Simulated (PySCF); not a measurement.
# cis-3-hexene: electronic excitations at several levels of theory

Aim: compute the electronic excitations of cis-3-hexene (`CC/C=C\CC`) at several levels, and see how far they spread and what each costs.

The runs use PySCF 2.14.0, with density-fitted response routines of our own; the level of theory stands in each step. All values are computed, except where a source is named. Atoms count from 0, in the outputs and in this text.

**Experimental background.**

From Muller, Mokrushina, Arlt, J. Chem. Eng. Data 57 (2012) 1231, supporting information: dipole moment (phase not stated) 0.339 D.

The results are compared with them further down.

## 1. The starting structure

18 atoms, charge 0, multiplicity 1; geometry from: MMFF94s. The atoms were then displaced at random by about 0.03 Å, so the start is not that level's minimum.

Bonds of the start (Å): C0–C1 1.49, C1–C2 1.47, C2–C3 1.49, C3–C4 1.48, C4–C5 1.51, C0–H6 1.04, C0–H7 1.17, C0–H8 1.06, C1–H9 1.08, C1–H10 1.08, C2–H11 1.08, C3–H12 1.02, C4–H13 1.08, C4–H14 1.13, C5–H15 1.07, C5–H16 1.12, C5–H17 1.08.

## 2. Geometry optimisation at PBE0-D3(BJ)/def2-SVP

The job: settings as JSON, then the geometry in Å.

```
{"job": {"xc": "PBE0", "basis": "def2-SVP", "d3": "d3bj", "grid": 1, "shake": 0.03, "kind": "geom"}, "charge": 0, "multiplicity": 1}
C     -2.585600    -0.382990     0.171210
C     -1.463780     0.168060    -0.643520
C     -0.615450     1.047180     0.172210
C      0.771100     0.768390     0.650270
C      1.416150    -0.546980     0.465860
C      2.592120    -0.348620    -0.455140
H     -2.304390    -0.924940     1.011400
H     -3.192010     0.548970     0.525540
H     -3.303300    -0.900560    -0.417300
H     -0.917310    -0.684080    -1.020660
H     -1.821810     0.757510    -1.470210
H     -0.940930     2.042880     0.448430
H      1.102510     1.557930     1.211310
H      0.729970    -1.327500     0.161810
H      1.777120    -0.872770     1.483170
H      2.267590    -0.034810    -1.428450
H      3.304290     0.436890    -0.094300
H      3.127400    -1.287630    -0.513870
```

Run with:

```sh
> OMP_NUM_THREADS=1 python probes_run.py task.json out
```

This one command runs all jobs of the session in turn.

Output:

```text
step   0  E = -235.35114498  max force = 0.165237
step   1  E = -235.39097521  max force = 0.035520
step   2  E = -235.39405934  max force = 0.020340
step   3  E = -235.39403626  max force = 0.005896
step   4  E = -235.39505481  max force = 0.002354
step   5  E = -235.39520382  max force = 0.003322
step   6  E = -235.39526908  max force = 0.000539
step   7  E = -235.39535491  max force = 0.001882
step   8  E = -235.39549656  max force = 0.004401
step   9  E = -235.39556121  max force = 0.004539
step  10  E = -235.39563271  max force = 0.001142
step  11  E = -235.39563899  max force = 0.000157
optimisation converged
```

Wall time 83 s (1 thread of Arm Neoverse V2, shared host); peak memory 0.65 GiB.

Relaxation path:

| step | energy from step 0 (eV) | largest force component (eV/Å) |
| --- | --- | --- |
| 0 | 0.0000 | 8.4968 |
| 1 | -1.0838 | 1.8265 |
| 2 | -1.1678 | 1.0459 |
| 3 | -1.1671 | 0.3032 |
| 4 | -1.1948 | 0.1210 |
| 5 | -1.1989 | 0.1708 |
| 6 | -1.2007 | 0.0277 |
| 7 | -1.2030 | 0.0968 |
| 8 | -1.2069 | 0.2263 |
| 9 | -1.2086 | 0.2334 |
| 10 | -1.2106 | 0.0587 |
| 11 | -1.2107 | 0.0081 |

Distances of close pairs at the start and the end, largest changes first:

| bond | before (Å) | after (Å) | change (Å) |
| --- | --- | --- | --- |
| C2–C3 | 1.493 | 1.339 | -0.154 |
| C3–H12 | 1.024 | 1.098 | +0.074 |
| C0–H7 | 1.167 | 1.102 | -0.065 |
| C0–H6 | 1.039 | 1.101 | +0.062 |
| C0–H8 | 1.063 | 1.101 | +0.038 |
| C0–C1 | 1.492 | 1.526 | +0.034 |
| C1–C2 | 1.469 | 1.498 | +0.029 |
| C1–H10 | 1.077 | 1.105 | +0.028 |

The next job starts from the end point, and lists it.

| at the end point | value |
| --- | --- |
| point group (found at 0.08 Å tolerance) | C2 |
| rotational constants (GHz, main isotopes) | 8.469, 1.527, 1.453 |
| dipole moment (D) | 0.26 |

## 3. Excited states and response: HF/def2-SVPD

The job: settings as JSON, then the geometry in Å.

```
{"job": {"kind": "uv", "xc": "HF", "basis": "def2-SVPD", "ip": true}, "charge": 0, "multiplicity": 1}
C     -2.765645    -0.130208    -0.089761
C     -1.413610     0.169060    -0.731977
C     -0.539068     1.022764     0.133409
C      0.633719     0.694350     0.690009
C      1.381261    -0.596841     0.560419
C      2.726839    -0.429551    -0.140700
H     -2.640648    -0.694291     0.847444
H     -3.305746     0.798432     0.154932
H     -3.407065    -0.721909    -0.760886
H     -0.905842    -0.773760    -0.988177
H     -1.580749     0.693384    -1.690233
H     -0.930904     2.026906     0.341891
H      1.131019     1.458321     1.301860
H      0.774297    -1.345795     0.028455
H      1.553106    -1.007914     1.571572
H      2.591015    -0.083016    -1.176806
H      3.355355     0.314200     0.374857
H      3.286338    -1.377199    -0.168545
```

With the program's defaults for keys left out, this is: TDDFT HF/def2-SVPD, vertical, gas phase, core orbitals frozen in the response.

Output:

```text
final grid: 131712 points
cycle   1  E = -233.9510842735  dE =  9.158e-01  |g| = 4.103e-01  |ddm| = 5.644e+00
cycle   2  E = -234.0128065777  dE = -6.172e-02  |g| = 1.162e-01  |ddm| = 1.083e+00
cycle   3  E = -234.0176810008  dE = -4.874e-03  |g| = 4.029e-02  |ddm| = 4.826e-01
cycle   4  E = -234.0181778833  dE = -4.969e-04  |g| = 4.842e-03  |ddm| = 1.029e-01
cycle   5  E = -234.0181904505  dE = -1.257e-05  |g| = 1.153e-03  |ddm| = 2.585e-02
cycle   6  E = -234.0181913227  dE = -8.722e-07  |g| = 3.260e-04  |ddm| = 8.232e-03
cycle   7  E = -234.0181913837  dE = -6.105e-08  |g| = 8.827e-05  |ddm| = 1.625e-03
cycle   8  E = -234.0181913884  dE = -4.661e-09  |g| = 1.799e-05  |ddm| = 6.550e-04
cycle   9  E = -234.0181913885  dE = -1.762e-10  |g| = 4.767e-06  |ddm| = 1.266e-04
converged SCF energy = -234.0181913885

Static polarisability (au): isotropic 74.054, principal 62.071 65.210 94.880

Singlet excitations
state   eV       nm        f      main configurations
  1   7.3399    168.9   0.25821   H->L 0.51, H->L+2 0.20, H->L+6 0.20
  2   7.4003    167.5   0.42334   H->L+2 0.37, H->L+4 0.26, H->L+6 0.24
  3   8.3088    149.2   0.01027   H->L+2 0.33, H->L 0.30, H->L+4 0.22
  4   8.5806    144.5   0.00649   H->L+1 0.38, H->L+3 0.33, H->L+5 0.23
  5   8.6882    142.7   0.00001   H->L+3 0.51, H->L+1 0.41
  6   9.2147    134.6   0.00497   H-1->L+6 0.41, H-1->L+4 0.14, H-1->L 0.10
  7   9.6312    128.7   0.01926   H->L+5 0.61, H->L+1 0.11, H->L+3 0.09
  8   9.6400    128.6   0.01238   H->L+8 0.41, H->L+7 0.13, H->L+4 0.12
  9   9.8619    125.7   0.12932   H->L+4 0.32, H->L+6 0.25, H->L+8 0.13
 10   9.9229    124.9   0.00973   H-3->L+6 0.23, H-5->L+6 0.10

Triplet excitations (Tamm-Dancoff, eV): 3.7471 7.0861 8.1092 8.4026
Vertical ionisation energy (delta-SCF) = 7.7785 eV
```

Run time: 18 s. Hardware: 1 thread of Arm Neoverse V2, shared host; peak memory 0.77 GiB.

Frontier orbitals and where they lie:

| orbital | eV | atoms |
| --- | --- | --- |
| HOMO−3 | -13.12 | C4 14 %, C5 13 %, C1 10 % |
| HOMO−2 | -13.10 | C1 16 %, C0 15 %, C4 11 % |
| HOMO−1 | -12.35 | C1 14 %, C4 14 %, C2 14 % |
| HOMO | -9.34 | C3 35 %, C2 35 %, C4 6 % |
| LUMO | 2.77 | C0 15 %, C5 15 %, C1 7 % |
| LUMO+1 | 3.19 | C5 20 %, C0 20 %, H16 8 % |
| LUMO+2 | 3.47 | H11 18 %, H12 18 %, C2 14 % |

With each of the 10 states as a Gaussian band of 0.4 eV half-width at 1/e, the curve within the window shown has maxima at 168 nm (ε 27,000), 126 nm (ε 6,600) L/(mol cm). Beyond the last state computed it falls off for lack of states. The curve at chosen wavelengths:

(nm, ε (L/mol/cm)): (121, 2691), (123, 4902), (126, 6600), (128, 5700), (131, 3022), (133, 1622), (136, 596), (138, 383), (141, 391), (143, 486), (146, 618), (148, 674), (151, 925), (153, 1566), (156, 4249), (158, 7708), (161, 15190), (163, 20597), (166, 26419), (168, 27434), (171, 24365), (173, 20217), (176, 13198), (178, 9079), (181, 4582), (183, 2695)

Ground-state properties from the same run:

| property | computed | measured |
| --- | --- | --- |
| dipole moment (D) | 0.30 | 0.34 |
| polarisability (Å³) | 10.97 | – |
| HOMO–LUMO gap (eV) | 12.12 | – |
| −ε(HOMO) (eV) | 9.34 | – |

Measured: unstated (gas or solution; conformer average); Muller, Mokrushina, Arlt, J. Chem. Eng. Data 57 (2012) 1231, supporting information.

## 4. Ultraviolet spectrum: LDA/def2-SVPD

Settings changed since step 3:

```diff
@@ -1,2 +1,2 @@
-{"job": {"kind": "uv", "xc": "HF", "basis": "def2-SVPD", "ip": true}, "charge": 0, "multiplicity": 1}
+{"job": {"kind": "uv", "xc": "LDA", "basis": "def2-SVPD", "ip": true}, "charge": 0, "multiplicity": 1}
 C     -2.765645    -0.130208    -0.089761
```

Method: TDDFT LDA/def2-SVPD, vertical, gas phase, core orbitals frozen in the response.

Output:

```text
coarse grid: 13960 points
cycle   1  E = -233.2579959092  dE =  1.384e-01  |g| = 6.422e-01  |ddm| = 8.379e+00
cycle   2  E = -233.0782403819  dE =  1.798e-01  |g| = 1.030e+00  |ddm| = 2.968e+00
cycle   3  E = -233.3788492062  dE = -3.006e-01  |g| = 5.541e-02  |ddm| = 1.957e+00
cycle   4  E = -233.3795424859  dE = -6.933e-04  |g| = 2.272e-02  |ddm| = 2.535e-01
cycle   5  E = -233.3796497949  dE = -1.073e-04  |g| = 9.630e-03  |ddm| = 6.218e-02
cycle   6  E = -233.3796718138  dE = -2.202e-05  |g| = 1.207e-03  |ddm| = 1.884e-02
cycle   7  E = -233.3796720198  dE = -2.060e-07  |g| = 8.923e-04  |ddm| = 4.288e-03
final grid: 131712 points
cycle   8  E = -233.4480320544  dE = -6.038e-05  |g| = 5.000e-03  |ddm| = 2.530e-01
cycle   9  E = -233.4480110814  dE =  2.097e-05  |g| = 1.007e-02  |ddm| = 2.569e-02
cycle  10  E = -233.4480375576  dE = -2.648e-05  |g| = 2.164e-03  |ddm| = 1.656e-02
cycle  11  E = -233.4480388446  dE = -1.287e-06  |g| = 1.789e-04  |ddm| = 3.372e-03
cycle  12  E = -233.4480388520  dE = -7.453e-09  |g| = 6.932e-05  |ddm| = 6.157e-04
cycle  13  E = -233.4480388532  dE = -1.134e-09  |g| = 2.296e-05  |ddm| = 2.122e-04
cycle  14  E = -233.4480388533  dE = -1.334e-10  |g| = 3.251e-06  |ddm| = 7.220e-05
converged SCF energy = -233.4480388533

Static polarisability (au): isotropic 81.517, principal 67.552 72.343 104.655

Singlet excitations
state   eV       nm        f      main configurations
  1   5.9994    206.7   0.10718   H->L+1 0.66, H->L 0.33
  2   6.5737    188.6   0.00658   H->L+2 0.99
  3   6.6311    187.0   0.04265   H->L+3 0.83
  4   6.8173    181.9   0.20760   H->L 0.28, H-1->L 0.27, H->L+1 0.16
  5   6.9213    179.1   0.08519   H-1->L 0.70, H->L 0.12
  6   7.0591    175.6   0.00347   H->L+4 1.00
  7   7.3975    167.6   0.00016   H-2->L 0.99
  8   7.4330    166.8   0.00529   H-3->L 0.80, H->L+5 0.18
  9   7.5830    163.5   0.06751   H->L+5 0.62, H-3->L 0.16
 10   7.7190    160.6   0.00648   H->L+6 0.99

Triplet excitations (Tamm-Dancoff, eV): 4.6229 6.0570 6.4885 6.5880
Vertical ionisation energy (delta-SCF) = 9.0531 eV
```

Run time: 41 s. Hardware: 1 thread of Arm Neoverse V2, shared host; peak memory 0.62 GiB.

Key values: HOMO -6.01 eV, LUMO -0.74 eV; lowest singlet 6.00 eV.

## 5. Ultraviolet spectrum: PBE/def2-SVPD

Settings changed since step 4:

```diff
@@ -1,2 +1,2 @@
-{"job": {"kind": "uv", "xc": "LDA", "basis": "def2-SVPD", "ip": true}, "charge": 0, "multiplicity": 1}
+{"job": {"kind": "uv", "xc": "PBE", "basis": "def2-SVPD", "ip": true}, "charge": 0, "multiplicity": 1}
 C     -2.765645    -0.130208    -0.089761
```

Level: TDDFT PBE/def2-SVPD, vertical, gas phase, core orbitals frozen in the response.

Output:

```text
coarse grid: 13960 points
cycle   1  E = -235.1922557516  dE =  1.370e-01  |g| = 5.966e-01  |ddm| = 8.103e+00
cycle   2  E = -235.0492569873  dE =  1.430e-01  |g| = 9.316e-01  |ddm| = 2.901e+00
cycle   3  E = -235.2987118145  dE = -2.495e-01  |g| = 5.379e-02  |ddm| = 1.869e+00
cycle   4  E = -235.2993832724  dE = -6.715e-04  |g| = 1.989e-02  |ddm| = 2.315e-01
cycle   5  E = -235.2994644340  dE = -8.116e-05  |g| = 8.695e-03  |ddm| = 5.210e-02
cycle   6  E = -235.2994824051  dE = -1.797e-05  |g| = 1.234e-03  |ddm| = 1.774e-02
cycle   7  E = -235.2994825898  dE = -1.847e-07  |g| = 9.595e-04  |ddm| = 4.132e-03
final grid: 131712 points
cycle   8  E = -235.3492707784  dE = -3.624e-05  |g| = 1.422e-02  |ddm| = 2.337e-01
cycle   9  E = -235.3491811669  dE =  8.961e-05  |g| = 2.293e-02  |ddm| = 6.561e-02
cycle  10  E = -235.3493226119  dE = -1.414e-04  |g| = 3.683e-03  |ddm| = 4.018e-02
cycle  11  E = -235.3493263042  dE = -3.692e-06  |g| = 4.977e-04  |ddm| = 5.848e-03
cycle  12  E = -235.3493263694  dE = -6.519e-08  |g| = 1.003e-04  |ddm| = 1.282e-03
cycle  13  E = -235.3493263718  dE = -2.393e-09  |g| = 3.241e-05  |ddm| = 3.460e-04
cycle  14  E = -235.3493263720  dE = -2.545e-10  |g| = 6.370e-06  |ddm| = 1.071e-04
converged SCF energy = -235.3493263720

Static polarisability (au): isotropic 80.278, principal 66.445 71.187 103.202

Singlet excitations
state   eV       nm        f      main configurations
  1   5.9381    208.8   0.10336   H->L+1 0.61, H->L 0.38
  2   6.4744    191.5   0.00631   H->L+2 0.99
  3   6.5627    188.9   0.02562   H->L+3 0.89
  4   6.8618    180.7   0.29042   H->L 0.36, H->L+1 0.25, H->L+5 0.19
  5   6.9417    178.6   0.00332   H->L+4 1.00
  6   7.0465    176.0   0.00519   H-1->L 0.96
  7   7.4594    166.2   0.07806   H->L+5 0.72, H->L 0.09, H-3->L 0.08
  8   7.5618    164.0   0.00024   H-2->L 0.96
  9   7.6221    162.7   0.00666   H->L+6 0.96
 10   7.6324    162.4   0.02636   H-3->L 0.88

Triplet excitations (Tamm-Dancoff, eV): 4.3901 5.9846 6.3792 6.4911
Vertical ionisation energy (delta-SCF) = 8.8528 eV
```

Wall time 62 s (1 thread of Arm Neoverse V2, shared host); peak memory 0.71 GiB.

In short: HOMO -5.85 eV, LUMO -0.54 eV; lowest singlet 5.94 eV.

(Continued in part 2 of 2.)
